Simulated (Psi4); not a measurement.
**TPSSh/6-311+G(d,p) run of C2H4O2 (acetic acid)**

Aim: the vertical electron affinity of C2H4O2 (acetic acid) at TPSSh/6-311+G**, from 2 runs. 

Program for the calculation: Psi4 1.11.

**Experimental background.**

Acetic acid, CH₃COOH: gas-phase and matrix-isolation measurements

Gas-phase ¹H NMR gives both a property of the single molecule and the energetics of its pairing. In the monomer the OH proton resonates 3.76 ppm from the CH₃ protons, a difference obtained by extrapolating vapour data at 423 K to zero pressure [1]. A global fit to shifts measured between 25 and 100 °C gives, per mole of cyclic dimer formed, an enthalpy of −15.4 ± 0.5 kcal/mol and an entropy of −36.6 ± 1.5 cal/(mol K) at 1 atm; the fit is worse at lower temperature [1].

Earlier infrared, vapour-density and thermal-conductivity work, quoted in the same paper, puts the dimerisation enthalpy at about −15 kcal/mol [1], in agreement with the NMR result.

Infrared spectroscopy of acetic acid in solid xenon at 10 K shows a narrow band at 3535 cm⁻¹, assigned to the O–H stretch of isolated molecules, with DFT simulations aiding the band identification [2]. Anharmonicity places this fundamental below the harmonic frequency by roughly 200 cm⁻¹.

The vacuum-ultraviolet absorption spectrum of the gas has a band maximum near 148.5 nm, a value quoted from earlier work [2]. This is not an adiabatic excitation energy.

Gas-phase ion energetics, also quoted from earlier work, give a first ionisation energy of 10.62 ± 0.02 eV and a proton affinity of 783 ± 1 kJ/mol, the latter for protonation at the carbonyl oxygen [3].

Sources

[1] "Dimerization of Acetic Acid in the Gas Phase—NMR Experiments and Quantum-Chemical Calculations" (2020, doi:10.3390/molecules25092150)
[2] "UV-photoprocessing of acetic acid (CH3COOH)-bearing interstellar ice analogs" (2023, arXiv:2312.01845)
[3] "Proton affinities and ion enthalpies" (2017, doi:10.1177/1469066717728451)

This is context; the session makes no direct comparison.

### 1 The system as given

C2H4O2: 8 atoms, total charge 0, spin state singlet. As SMILES, `CC(=O)O`. Geometry: relaxed at PBE0-D4/def2-TZVP.

Bond lengths: C1–C2 1.495 Å, C2–O3 1.200 Å, C2–O4 1.346 Å, C1–H5 1.092 Å, C1–H6 1.092 Å, C1–H7 1.087 Å, O4–H8 0.968 Å. Angles: C1–C2–O3 126.0°, C1–C2–O4 111.6°, O3–C2–O4 122.4°, C2–C1–H5 109.8°, C2–C1–H6 109.8°, C2–C1–H7 109.6°, C2–O4–H8 106.4°, H5–C1–H6 107.3°, H5–C1–H7 110.2°, H6–C1–H7 110.2°.

### 2 Energy and gradient at TPSSh/6-311+G(d,p)

File calc.py:

```python
import psi4

psi4.set_memory('1600 MB')
psi4.set_num_threads(1)
psi4.set_output_file('output.dat', False)

m = psi4.geometry("""
0 1
C     -0.014500     0.930100    -0.238800
C      0.292500    -0.474400     0.172400
O      1.373300    -0.900900     0.472400
O     -0.812400    -1.243900     0.171800
H     -0.453400     0.934500    -1.238300
H     -0.751800     1.361000     0.441100
H      0.897000     1.521400    -0.227000
H     -0.530700    -2.127900     0.446200
units angstrom
symmetry c1
no_reorient
no_com
""")

psi4.set_options({
    'reference': 'rks',
    'puream': True,
    'e_convergence': 1e-09,
    'd_convergence': 1e-08,
    'scf_type': 'pk',
    'dft_radial_points': 99,
    'dft_spherical_points': 590,
})

energy_value = psi4.gradient('tpssh/6-311+G**')
print('gradient / Eh bohr^-1')
print(energy_value.np.round(6))
for k, v in sorted(psi4.core.scalar_variables().items()):
    print(f'{k:45s} {v:18.10f}')
```

Command:

```
$ python calc.py
```

output.dat:

```text
Psi4 1.11 release

gradient() will perform analytic gradient computation.

   => Loading Basis Set <=

    Name: 6-311+G**
    Role: ORBITAL
    Keyword: BASIS

         ---------------------------------------------------------
                                   SCF
                              RKS Reference
                        1 Threads,   1525 MiB Core
         ---------------------------------------------------------

  ==> Geometry <==

    Molecular point group: c1
    Full point group: C1

    Geometry (in Angstrom), charge = 0, multiplicity = 1:

[... 139 lines left out ...]
   @RKS iter SAD:  -228.59215979645396   -2.28592e+02   0.00000e+00
[... 3 lines left out ...]
   @RKS iter   4:  -229.15684010937798   -2.81018e-02   1.04425e-03 ADIIS/DIIS
[... 3 lines left out ...]
   @RKS iter   8:  -229.16196473543340   -2.63533e-06   4.03091e-06 DIIS
[... 3 lines left out ...]
  Energy and wave function converged.
[... 37 lines left out ...]
    One-Electron Energy =                -553.1052352860911014
[... 3 lines left out ...]
    VV10 Nonlocal Energy =                  0.0000000000000000
[... 17 lines left out ...]
 Dipole Z            :         -8.0591979            7.8937640           -0.1654339
[... 75 lines left out ...]
   => LibXC Density Thresholds  <==

    XC_HYB_MGGA_XC_TPSSH:  1.00E-15

   => Molecular Quadrature <=

    Radial Scheme          =       TREUTLER
    Pruning Scheme         =           NONE
    Nuclear Scheme         =       TREUTLER

    Blocking Scheme        =         OCTREE
    BS radius alpha        =              1
    Pruning alpha          =              1
    Radial Points          =             99
    Spherical Points       =            590
    Total Points           =         447146
    Total Blocks           =           3163
    Max Points             =            256
    Max Functions          =            112
    Weights Tolerance      =       1.00E-15

  -Total Gradient:
     Atom            X                  Y                   Z
    ------   -----------------  -----------------  -----------------
       1        0.001599330271    -0.004406544420     0.001420286225
       2        0.003583771147    -0.008013168358     0.002680055335
       3       -0.015358057614     0.006323475467    -0.004333269839
[... 4 lines of this table left out ...]
       8       -0.000378628976     0.003921611519    -0.001063995465

	total time  =          5 seconds =       0.08 minutes
```

On the terminal:

```text
gradient / Eh bohr^-1
[[ 1.5990e-03 -4.4070e-03  1.4200e-03]
 [ 3.5840e-03 -8.0130e-03  2.6800e-03]
 [-1.5358e-02  6.3230e-03 -4.3330e-03]
 [ 1.0372e-02  3.5880e-03  9.2700e-04]
 [ 2.7300e-04 -2.2800e-04  1.0290e-03]
 [ 5.9400e-04 -6.6700e-04 -6.7100e-04]
 [-6.7900e-04 -5.1600e-04  1.2000e-05]
 [-3.7900e-04  3.9220e-03 -1.0640e-03]]
CURRENT ENERGY                                   -229.1619648216
CURRENT REFERENCE ENERGY                         -229.1619648216
DD SOLVATION ENERGY                                 0.0000000000
DFT FUNCTIONAL TOTAL ENERGY                      -229.1619648216
DFT TOTAL ENERGY                                 -229.1619648216
DFT VV10 ENERGY                                     0.0000000000
DFT XC ENERGY                                     -26.7459460382
GRID ELECTRONS ALPHA                               15.9999999858
GRID ELECTRONS BETA                                15.9999999858
GRID ELECTRONS TOTAL                               31.9999999716
NUCLEAR REPULSION ENERGY                          121.6952566223
ONE-ELECTRON ENERGY                              -553.1052352861
PCM POLARIZATION ENERGY                             0.0000000000
PE ENERGY                                           0.0000000000
SCF ITERATION ENERGY                             -229.1619648216
SCF ITERATIONS                                     11.0000000000
SCF TOTAL ENERGY                                 -229.1619648216
TWO-ELECTRON ENERGY                               228.9939598804
XC GRID RADIAL POINTS                              99.0000000000
XC GRID SPHERICAL POINTS                          590.0000000000
XC GRID TOTAL POINTS                           447146.0000000000
```

It took 38 s on 1 thread of AMD EPYC 9R45 (Zen 5), shared host; peak memory 0.65 GiB.

### 3 The doublet anion, same level

File job.dat:

```
memory 1.6 GB

molecule system {
  -1 2
  C
  C 1 1.495311
  O 2 1.200013 1 125.97899
  O 2 1.346453 3 122.41665 1 179.99408
  H 1 1.091629 2 109.76219 3 121.13797
  H 1 1.091581 5 107.28544 2 -119.21769
  H 1 1.086557 6 110.18397 5 119.95974
  H 4 0.967526 2 106.44626 3 -0.0013
  symmetry c1
}

set basis 6-311+G**
set reference uks
set puream true
set e_convergence 1e-09
set d_convergence 1e-08
set scf_type pk
set dft_radial_points 99
set dft_spherical_points 590
set maxiter 100

e, wfn = gradient("tpssh", return_wfn=True)
oeprop(wfn, "QUADRUPOLE", "WIBERG_LOWDIN_INDICES", "LOWDIN_CHARGES")
print_variables()
```

Command:

```
$ psi4 job.dat job.out -n 1
```

job.out:

```text
Psi4 1.11 release

gradient() will perform analytic gradient computation.

   => Loading Basis Set <=

    Name: 6-311+G**
    Role: ORBITAL
    Keyword: BASIS

         ---------------------------------------------------------
                                   SCF
                              UKS Reference
                        1 Threads,   1525 MiB Core
         ---------------------------------------------------------

  ==> Geometry <==

    Molecular point group: c1
    Full point group: C1

    Geometry (in Angstrom), charge = -1, multiplicity = 2:

[... 141 lines left out ...]
   @UKS iter   2:  -221.63998086281316    6.82608e+00   2.67559e-02 ADIIS/DIIS
[... 6 lines left out ...]
   @UKS iter   9:  -229.11741649309025   -1.39946e-04   4.29580e-05 DIIS
[... 6 lines left out ...]
   @UKS iter  16:  -229.11744103020129   -4.60543e-09   1.24472e-07 DIIS
[... 14 lines left out ...]
   @S^2 Observed:                7.501462152E-01
[... 53 lines left out ...]
    Two-Electron Energy =                 234.1515720368571465
[... 29 lines left out ...]
 Dipole Z            :          3.9705375           -3.6841599            0.2863776
[... 230 lines left out ...]
  "SCF TOTAL ENERGY"            =>    -229.117441030755
[... 5 lines left out ...]
  Array Variable Map:
  ----------------------------------------------------------------------------
  "CURRENT DIPOLE"              =>       0.000082394395 ... 0.286377592914 1 by 3
  "CURRENT GRADIENT"            =>       0.000014194007 ... -0.017356998536 8 by 3
  "DFT TOTAL GRADIENT"          =>       0.000014194007 ... -0.017356998536 8 by 3
  "DIPOLE"                      =>       0.000082394395 ... 0.286377592914 1 by 3
  "QUADRUPOLE"                  =>     -28.556882971780 ... -41.760332625098 1 by 6
  "SCF DIPOLE"                  =>       0.000082394395 ... 0.286377592914 1 by 3
  "SCF TOTAL ENERGIES"          =>    -228.592159030805 ... -229.117441030755 1 by 20
  "SCF TOTAL GRADIENT"          =>       0.000014194007 ... -0.017356998536 8 by 3

    Psi4 run time: 0:01:36.21
```

Wall time 97 s (1 thread of AMD EPYC 9R45 (Zen 5), shared host); peak memory 0.66 GiB.

### 4 Outcome

At TPSSh/6-311+G**:

| quantity | value |
| --- | --- |
| singlet C2H4O2: total energy | -229.16196 Eh |
| singlet C2H4O2: dipole moment | 1.71 D |
| singlet C2H4O2: HOMO energy | -7.29 eV |
| singlet C2H4O2: LUMO energy | -0.45 eV |
| singlet C2H4O2: HOMO–LUMO gap | 6.85 eV |
| singlet C2H4O2: largest force on an atom | 0.883 eV/Å |
| doublet anion: total energy | -229.11744 Eh |
| doublet anion: HOMO energy (highest over α and β) | 2.47 eV |
| doublet anion: LUMO energy (lowest over α and β) | 2.99 eV |
| doublet anion: ⟨S²⟩ | 0.750 |
| doublet anion: largest force on an atom | 1.284 eV/Å |
| vertical electron affinity (to the doublet anion) | -1.212 eV |

In words: The anion lies 1.21 eV (28 kcal/mol) above the neutral: the electron isn't bound at this level, and such a value depends on the basis. The largest force (singlet C2H4O2) is 0.88 eV/Å: the shape isn't a stationary point for this species at this level. The HOMO of this anion lies above zero, so its frontier levels hang on the basis. The HOMO (doublet anion) lies at positive energy, 2.47 eV: either the electron is unbound or self-interaction and a compact basis push the level up; values depend on the basis.
